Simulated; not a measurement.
**LaIr₂, first-principles data**

LaIr2:
```cif
data_Ir16La8
_chemical_formula_sum 'Ir16 La8'
_space_group_name_H-M_alt 'Fd-3m :1'
_space_group_IT_number 227
_space_group_name_Hall 'F 4d 2 3 -1d'
_cell_length_a 7.70193
_cell_length_b 7.70193
_cell_length_c 7.70193
_cell_angle_alpha 90.000
_cell_angle_beta 90.000
_cell_angle_gamma 90.000
loop_
_atom_site_label
_atom_site_type_symbol
_atom_site_symmetry_multiplicity
_atom_site_Wyckoff_symbol
_atom_site_fract_x
_atom_site_fract_y
_atom_site_fract_z
_atom_site_occupancy
Ir1 Ir 16 d 0.62500 0.62500 0.62500 1
La1 La 8 a 0.00000 0.00000 0.00000 1
```
(The calculation used a cell of 6 atoms; values per cell refer to that cell.)

Space group Fd-3m (No. 227), cubic Laves (MgCu2 type); conventional cell a = 7.702 Å, b = 7.702 Å, c = 7.702 Å, α = 90.00°, β = 90.00°, γ = 90.00°.

Method: plane-wave PAW r²SCAN. Structure relaxed to zero pressure with the same functional. Other levels are named where they apply.

Cell and energy:

- Volume per atom = 19.04 Å³
- Density = 15.22 g/cm³
- Formation energy from the elements (no fitted shifts) = -0.78 eV/atom

Electronic structure:

* **Electronic character**: metallic (no gap)
* **Density of states at the Fermi level**: 0.29 states/eV per atom (mean over ±0.08 eV)
* **Gap with spin–orbit coupling**: none (metallic)

Mechanics:

- Bulk modulus (Birch–Murnaghan fit) = 186 GPa
- Pressure derivative B′ = 4.6

Charges:

Bader charges: Ir -0.74, La +1.49 e

Measured values beside these (the calculation is for a static lattice, so differences also hold thermal and zero-point effects unless the basis says static lattice):

| quantity | measured | r²SCAN | basis and source |
|---|---|---|---|
| ΔH_f (eV/atom) | -0.65 | -0.78 | room temperature; 298 K; as given in Amanda Wang, Ryan Kingsbury, Matthew McDermott et al., Scientific Reports (2021), doi:10.1038/s41598-021-94550-5 |

The workflow started from an entry of the Crystallography Open Database (COD). Whether it is the stable phase at ambient conditions was not checked. The cell was relaxed with r²SCAN under the symmetry of its start; whether a distortion lowers the energy is not shown. No spin polarisation was allowed. The references are the lowest solids computed at this level, not always the standard phases. Spin–orbit coupling is left out wherever it is not named.

Potentials: the later of the program's two PAW sets.
